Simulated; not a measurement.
# B(OMe2)H3 (C2H9BO): a few steps of dynamics

What does B(OMe2)H3 (C2H9BO) do in its first 15 fs with a Langevin thermostat, with the temperature set to 700 K?

The runs use an electronic-structure code, Gaussian basis; BLYP/6-31G* with D3(BJ) with three-body dispersion.

### 1 The relaxed structure

The geometry comes from an earlier relaxation with PBE-D4/def2-SVP; it is a stationary point, not always the lowest conformer.

13 atoms, charge 0, spin multiplicity 1.

Atoms are counted from 1 here; the program's logs count them from 0.

Bond lengths: B1–O2 1.652 Å, B1–H11 1.226 Å, B1–H12 1.234 Å, B1–H13 1.226 Å, O2–C3 1.437 Å, O2–C4 1.437 Å, C3–H5 1.103 Å, C3–H6 1.111 Å, C3–H7 1.108 Å, C4–H8 1.111 Å, C4–H9 1.108 Å, C4–H10 1.103 Å. Angles: O2–B1–H11 103.2°, O2–B1–H12 104.2°, O2–B1–H13 103.2°, H11–B1–H12 114.6°, H11–B1–H13 114.9°, H12–B1–H13 114.6°, B1–O2–C3 113.6°, B1–O2–C4 113.6°, C3–O2–C4 113.2°, O2–C3–H5 106.5°, O2–C3–H6 110.3°, O2–C3–H7 109.0°, H5–C3–H6 109.7°, H5–C3–H7 110.7°, H6–C3–H7 110.7°, O2–C4–H8 110.3°, O2–C4–H9 109.0°, O2–C4–H10 106.5° and more.

### 2 Dynamics

Contents of in.yaml:

```yaml
crystal:
  periodic: [false, false, false]
  atoms:
    - {symbol: B, position_ang: [0.191075, -0.333756, -1.494938]}
    - {symbol: O, position_ang: [0.200442, -0.338852, 0.157168]}
    - {symbol: C, position_ang: [-1.105940, -0.481892, 0.739303]}
    - {symbol: C, position_ang: [0.960655, 0.737809, 0.730634]}
    - {symbol: H, position_ang: [-1.560176, -1.372553, 0.272903]}
    - {symbol: H, position_ang: [-1.725995, 0.413226, 0.518341]}
    - {symbol: H, position_ang: [-0.999826, -0.623474, 1.833398]}
    - {symbol: H, position_ang: [0.473906, 1.712235, 0.511345]}
    - {symbol: H, position_ang: [1.042510, 0.579099, 1.824465]}
    - {symbol: H, position_ang: [1.956064, 0.704914, 0.256047]}
    - {symbol: H, position_ang: [1.383456, -0.325826, -1.782103]}
    - {symbol: H, position_ang: [-0.414962, 0.699567, -1.791201]}
    - {symbol: H, position_ang: [-0.401211, -1.370498, -1.775352]}
basis:
  gaussian: {orbitals: "6-31G*"}
hamiltonian: {xc: {name: BLYP}, dispersion: d3bjatm}
md: {timestep: 1 fs, n_steps: 15, ensemble: nvt_langevin, temperature: 700, initial_velocities: maxwell_boltzmann, friction: 0.01, seed: 392}
scf: {omitted_lower_state_checks: [starts]}
```

The run is started by

```
$ dft run in.yaml --threads 4 --pin off --events-out ev --progress --plain --max-ram 3916MiB
```

Log:

```text
Functional definition: BLYP
  name "BLYP"
  cite "Becke, Phys. Rev. A 38, 3098 (1988) doi:10.1103/PhysRevA.38.3098"
  cite "Lee, Yang & Parr, Phys. Rev. B 37, 785 (1988) doi:10.1103/PhysRevB.37.785"
  parameter beta = 0.0042
  parameter a = 0.04918
  parameter b = 0.132
  parameter c = 0.2533
  parameter d = 0.349
  exchange = b88_x(beta = beta)
  correlation = lyp_c(a = a, b = b, c = c, d = d)
these checks for a lower state are left out or cut short: starts
1022 factors; their error is unknown
mean field evaluation 1: about -4934.7385 eV, gradient 4.7e1 eV
mean field evaluation 2: about -4931.1461 eV, gradient 6.0e1 eV
mean field evaluation 4: about -4940.5282 eV, gradient 4.8e0 eV
mean field evaluation 8: about -4940.5628 eV, gradient 2.5e-2 eV
mean field evaluation 16: about -4940.4957 eV, gradient 1.9e-5 eV
mean field -4940.49574511 eV, -181.5598698444 hartree, gradient 1.9e-5 eV, S^2 0.000000; 0 other end points of the search recorded, 0 dependent functions left out
the calculation of the forces begins
reference -4940.49603058 eV, -181.5598803353 hartree; 17, 17 occupied and 61, 61 virtual orbitals, 1022 factors
md step     0: t =     0.00 fs  T =   646.2 K  F+E_penalty+E_count = -4940.94639171 eV  E_kin = 1.085784 eV  (25 SCF iters)
these checks for a lower state are left out or cut short: starts, cluster_reference, orbital_swaps, neighbouring_geometries, increment
1022 factors; their error is unknown
mean field -4940.39653294 eV, -181.5562238646 hartree, gradient 1.3e-5 eV, S^2 0.000000; 0 other end points of the search recorded, 0 dependent functions left out
the calculation of the forces begins
reference -4940.39681988 eV, -181.5562344094 hartree; 17, 17 occupied and 61, 61 virtual orbitals, 1022 factors
md step     1: t =     1.00 fs  T =   601.6 K  F+E_penalty+E_count = -4940.84868938 eV  E_kin = 1.010959 eV  (29 SCF iters, 3 dispersion substeps)
these checks for a lower state are left out or cut short: starts, cluster_reference, orbital_swaps, neighbouring_geometries, increment
1022 factors; their error is unknown
mean field -4940.16736665 eV, -181.5478021588 hartree, gradient 1.3e-5 eV, S^2 0.000000; 0 other end points of the search recorded, 0 dependent functions left out
the calculation of the forces begins
reference -4940.16765506 eV, -181.5478127575 hartree; 17, 17 occupied and 61, 61 virtual orbitals, 1022 factors
md step     2: t =     2.00 fs  T =   475.5 K  F+E_penalty+E_count = -4940.62242998 eV  E_kin = 0.798947 eV  (29 SCF iters, 3 dispersion substeps)
these checks for a lower state are left out or cut short: starts, cluster_reference, orbital_swaps, neighbouring_geometries, increment
1022 factors; their error is unknown
mean field evaluation 32: about -4940.0276 eV, gradient 1.9e0 eV
mean field -4939.97141159 eV, -181.5406009431 hartree, gradient 1.4e-5 eV, S^2 0.000000; 0 other end points of the search recorded, 0 dependent functions left out
the calculation of the forces begins
reference -4939.97170081 eV, -181.5406115716 hartree; 17, 17 occupied and 61, 61 virtual orbitals, 1022 factors
md step     3: t =     3.00 fs  T =   343.3 K  F+E_penalty+E_count = -4940.42893056 eV  E_kin = 0.576956 eV  (29 SCF iters, 3 dispersion substeps)
these checks for a lower state are left out or cut short: starts, cluster_reference, orbital_swaps, neighbouring_geometries, increment
1022 factors; their error is unknown
mean field -4939.89339811 eV, -181.5377340004 hartree, gradient 1.4e-5 eV, S^2 0.000000; 0 other end points of the search recorded, 0 dependent functions left out
the calculation of the forces begins
reference -4939.89368760 eV, -181.5377446392 hartree; 17, 17 occupied and 61, 61 virtual orbitals, 1022 factors
md step     4: t =     4.00 fs  T =   357.6 K  F+E_penalty+E_count = -4940.35139452 eV  E_kin = 0.600976 eV  (28 SCF iters, 3 dispersion substeps)
these checks for a lower state are left out or cut short: starts, cluster_reference, orbital_swaps, neighbouring_geometries, increment
1022 factors; their error is unknown
mean field -4939.88185312 eV, -181.5373097300 hartree, gradient 1.4e-5 eV, S^2 0.000000; 0 other end points of the search recorded, 0 dependent functions left out
the calculation of the forces begins
reference -4939.88214291 eV, -181.5373203795 hartree; 17, 17 occupied and 61, 61 virtual orbitals, 1022 factors
md step     5: t =     5.00 fs  T =   329.0 K  F+E_penalty+E_count = -4940.33780282 eV  E_kin = 0.552904 eV  (29 SCF iters, 3 dispersion substeps)
these checks for a lower state are left out or cut short: starts, cluster_reference, orbital_swaps, neighbouring_geometries, increment
1022 factors; their error is unknown
mean field -4939.89926611 eV, -181.5379496456 hartree, gradient 1.4e-5 eV, S^2 0.000000; 0 other end points of the search recorded, 0 dependent functions left out
the calculation of the forces begins
reference -4939.89955612 eV, -181.5379603034 hartree; 17, 17 occupied and 61, 61 virtual orbitals, 1022 factors
md step     6: t =     6.00 fs  T =   367.8 K  F+E_penalty+E_count = -4940.35191813 eV  E_kin = 0.618019 eV  (29 SCF iters, 3 dispersion substeps)
these checks for a lower state are left out or cut short: starts, cluster_reference, orbital_swaps, neighbouring_geometries, increment
1022 factors; their error is unknown
mean field evaluation 64: about -4939.9393 eV, gradient 1.1e-3 eV
mean field -4939.93930954 eV, -181.5394212146 hartree, gradient 1.4e-5 eV, S^2 0.000000; 0 other end points of the search recorded, 0 dependent functions left out
the calculation of the forces begins
reference -4939.93959896 eV, -181.5394318504 hartree; 17, 17 occupied and 61, 61 virtual orbitals, 1022 factors
md step     7: t =     7.00 fs  T =   398.1 K  F+E_penalty+E_count = -4940.38946623 eV  E_kin = 0.669010 eV  (29 SCF iters, 3 dispersion substeps)
these checks for a lower state are left out or cut short: starts, cluster_reference, orbital_swaps, neighbouring_geometries, increment
1022 factors; their error is unknown
mean field -4939.97103035 eV, -181.5405869326 hartree, gradient 1.3e-5 eV, S^2 0.000000; 0 other end points of the search recorded, 0 dependent functions left out
the calculation of the forces begins
reference -4939.97131808 eV, -181.5405975068 hartree; 17, 17 occupied and 61, 61 virtual orbitals, 1022 factors
md step     8: t =     8.00 fs  T =   401.1 K  F+E_penalty+E_count = -4940.42097132 eV  E_kin = 0.674069 eV  (29 SCF iters, 3 dispersion substeps)
these checks for a lower state are left out or cut short: starts, cluster_reference, orbital_swaps, neighbouring_geometries, increment
1022 factors; their error is unknown
mean field -4939.94538532 eV, -181.5396444954 hartree, gradient 1.4e-5 eV, S^2 0.000000; 0 other end points of the search recorded, 0 dependent functions left out
the calculation of the forces begins
reference -4939.94567071 eV, -181.5396549833 hartree; 17, 17 occupied and 61, 61 virtual orbitals, 1022 factors
md step     9: t =     9.00 fs  T =   417.4 K  F+E_penalty+E_count = -4940.39694966 eV  E_kin = 0.701414 eV  (29 SCF iters, 3 dispersion substeps)
these checks for a lower state are left out or cut short: starts, cluster_reference, orbital_swaps, neighbouring_geometries, increment
1022 factors; their error is unknown
mean field -4939.85618215 eV, -181.5363663394 hartree, gradient 1.4e-5 eV, S^2 0.000000; 0 other end points of the search recorded, 0 dependent functions left out
the calculation of the forces begins
reference -4939.85646540 eV, -181.5363767483 hartree; 17, 17 occupied and 61, 61 virtual orbitals, 1022 factors
md step    10: t =    10.00 fs  T =   396.1 K  F+E_penalty+E_count = -4940.30976690 eV  E_kin = 0.665563 eV  (29 SCF iters, 3 dispersion substeps)
these checks for a lower state are left out or cut short: starts, cluster_reference, orbital_swaps, neighbouring_geometries, increment
1022 factors; their error is unknown
mean field -4939.83715099 eV, -181.5356669569 hartree, gradient 1.4e-5 eV, S^2 0.000000; 0 other end points of the search recorded, 0 dependent functions left out
the calculation of the forces begins
reference -4939.83743310 eV, -181.5356773244 hartree; 17, 17 occupied and 61, 61 virtual orbitals, 1022 factors
md step    11: t =    11.00 fs  T =   436.1 K  F+E_penalty+E_count = -4940.29211141 eV  E_kin = 0.732775 eV  (29 SCF iters, 3 dispersion substeps)
these checks for a lower state are left out or cut short: starts, cluster_reference, orbital_swaps, neighbouring_geometries, increment
1022 factors; their error is unknown
mean field evaluation 96: about -4940.0702 eV, gradient 1.6e-2 eV
mean field -4940.00558961 eV, -181.5418569622 hartree, gradient 1.4e-5 eV, S^2 0.000000; 0 other end points of the search recorded, 0 dependent functions left out
the calculation of the forces begins
reference -4940.00587156 eV, -181.5418673235 hartree; 17, 17 occupied and 61, 61 virtual orbitals, 1022 factors
md step    12: t =    12.00 fs  T =   530.1 K  F+E_penalty+E_count = -4940.46105672 eV  E_kin = 0.890823 eV  (29 SCF iters, 3 dispersion substeps)
these checks for a lower state are left out or cut short: starts, cluster_reference, orbital_swaps, neighbouring_geometries, increment
1022 factors; their error is unknown
mean field -4940.17005823 eV, -181.5479010724 hartree, gradient 1.5e-5 eV, S^2 0.000000; 0 other end points of the search recorded, 0 dependent functions left out
the calculation of the forces begins
reference -4940.17034043 eV, -181.5479114430 hartree; 17, 17 occupied and 61, 61 virtual orbitals, 1022 factors
md step    13: t =    13.00 fs  T =   631.6 K  F+E_penalty+E_count = -4940.62567710 eV  E_kin = 1.061356 eV  (29 SCF iters, 3 dispersion substeps)
these checks for a lower state are left out or cut short: starts, cluster_reference, orbital_swaps, neighbouring_geometries, increment
1022 factors; their error is unknown
mean field -4940.15048578 eV, -181.5471817983 hartree, gradient 1.5e-5 eV, S^2 0.000000; 0 other end points of the search recorded, 0 dependent functions left out
the calculation of the forces begins
reference -4940.15076800 eV, -181.5471921697 hartree; 17, 17 occupied and 61, 61 virtual orbitals, 1022 factors
md step    14: t =    14.00 fs  T =   633.2 K  F+E_penalty+E_count = -4940.60720984 eV  E_kin = 1.064076 eV  (29 SCF iters, 3 dispersion substeps)
these checks for a lower state are left out or cut short: starts, cluster_reference, orbital_swaps, neighbouring_geometries, increment
1022 factors; their error is unknown
mean field -4939.98562198 eV, -181.5411231651 hartree, gradient 1.6e-5 eV, S^2 0.000000; 0 other end points of the search recorded, 0 dependent functions left out
the calculation of the forces begins
reference -4939.98590358 eV, -181.5411335139 hartree; 17, 17 occupied and 61, 61 virtual orbitals, 1022 factors
these checks for a lower state are left out or cut short: starts
1022 factors; their error is unknown
mean field -4939.98562198 eV, -181.5411231651 hartree, gradient 1.7e-5 eV, S^2 0.000000; 0 other end points of the search recorded, 0 dependent functions left out
the calculation of the forces begins
reference -4939.98590358 eV, -181.5411335139 hartree; 17, 17 occupied and 61, 61 virtual orbitals, 1022 factors
md step    15: t =    15.00 fs  T =   499.8 K  F+E_penalty+E_count = -4940.44461111 eV  E_kin = 0.839840 eV  (12 SCF iters, 3 dispersion substeps)
Total energy: -4940.44489271 eV, -181.5580010534 hartree
Atom 0 at     0.159447    -0.300090    -1.567732 Å, force     0.176084     2.340086     0.601297 eV/Å
Atom 1 at     0.313172    -0.499287     0.174577 Å, force    -1.354830     1.524532     0.094205 eV/Å
Atom 2 at    -1.121351    -0.513440     0.669236 Å, force     0.818172    -0.430161     0.671623 eV/Å
Atom 3 at     0.917338     0.773690     0.769662 Å, force    -1.021957    -1.092234    -0.428642 eV/Å
Atom 4 at    -1.692431    -1.156294    -0.025711 Å, force     0.375114    -0.392816     0.698386 eV/Å
Atom 5 at    -1.567721     0.473267     0.556699 Å, force     0.087410     0.541021    -0.010283 eV/Å
Atom 6 at    -1.064988    -0.770533     1.780644 Å, force    -0.361997    -0.162235    -1.303339 eV/Å
Atom 7 at     0.321520     1.624041     0.334709 Å, force     0.507744    -0.445569     0.780306 eV/Å
Atom 8 at     0.924989     0.603286     1.866250 Å, force    -0.316824     0.513331    -0.288807 eV/Å
Atom 9 at     1.929313     0.792323     0.420773 Å, force     0.835013     0.059198    -0.458355 eV/Å
Atom 10 at     1.302206    -0.352332    -1.901841 Å, force     0.368271     0.009344    -0.174075 eV/Å
Atom 11 at    -0.375083     0.915511    -1.668250 Å, force     0.583680    -1.603923     0.133724 eV/Å
Atom 12 at    -0.523088    -1.194198    -1.854328 Å, force    -0.695881    -0.860574    -0.316041 eV/Å
Dipole moment:    -0.130094     0.204707     0.872301 e Å
Checks for a lower state left out: starts
```

Run time: 14 s. Hardware: 4 threads of Arm Neoverse V2, shared host.

### 3 Frames and traces

Step by step, with energies from the first frame:

```csv
time (fs),T (K),potential (meV),B1–H12 (Å)
0.0,646,0.0,1.234
1.0,602,97.7,1.303
2.0,475,324.0,1.359
3.0,343,517.5,1.398
4.0,358,595.0,1.411
5.0,329,608.6,1.398
6.0,368,594.5,1.360
7.0,398,556.9,1.298
8.0,401,525.4,1.224
9.0,417,549.4,1.149
10.0,396,636.6,1.089
11.0,436,654.3,1.066
12.0,530,485.3,1.097
13.0,632,320.7,1.170
14.0,633,339.2,1.256
15.0,500,501.8,1.332
```

Positions (Å) and forces (eV/Å) at 15.0 fs:

```xyz
13

B     0.159   -0.300   -1.568    0.176    2.340    0.601
O     0.313   -0.499    0.175   -1.355    1.525    0.094
C    -1.121   -0.513    0.669    0.818   -0.430    0.672
C     0.917    0.774    0.770   -1.022   -1.092   -0.429
H    -1.692   -1.156   -0.026    0.375   -0.393    0.698
H    -1.568    0.473    0.557    0.087    0.541   -0.010
H    -1.065   -0.771    1.781   -0.362   -0.162   -1.303
H     0.322    1.624    0.335    0.508   -0.446    0.780
H     0.925    0.603    1.866   -0.317    0.513   -0.289
H     1.929    0.792    0.421    0.835    0.059   -0.458
H     1.302   -0.352   -1.902    0.368    0.009   -0.174
H    -0.375    0.916   -1.668    0.584   -1.604    0.134
H    -0.523   -1.194   -1.854   -0.696   -0.861   -0.316
```

### 4 What came out

| quantity | value |
| --- | --- |
| length | 15 steps of 1.0 fs |
| temperature, first and last frame | 646, 500 K |
| temperature, second half | mean 493 K, from 396 to 633 K |
| swing of the potential | 654 meV |
| range of B1–H12 | 1.066 to 1.411 Å |

What this shows: The temperature starts at 646 K and ranges from 329 to 646 K; in so small a system it swings widely. B1–H12 swings most, by 0.34 Å; no bond breaks. A run of 15 fs gives no averages.
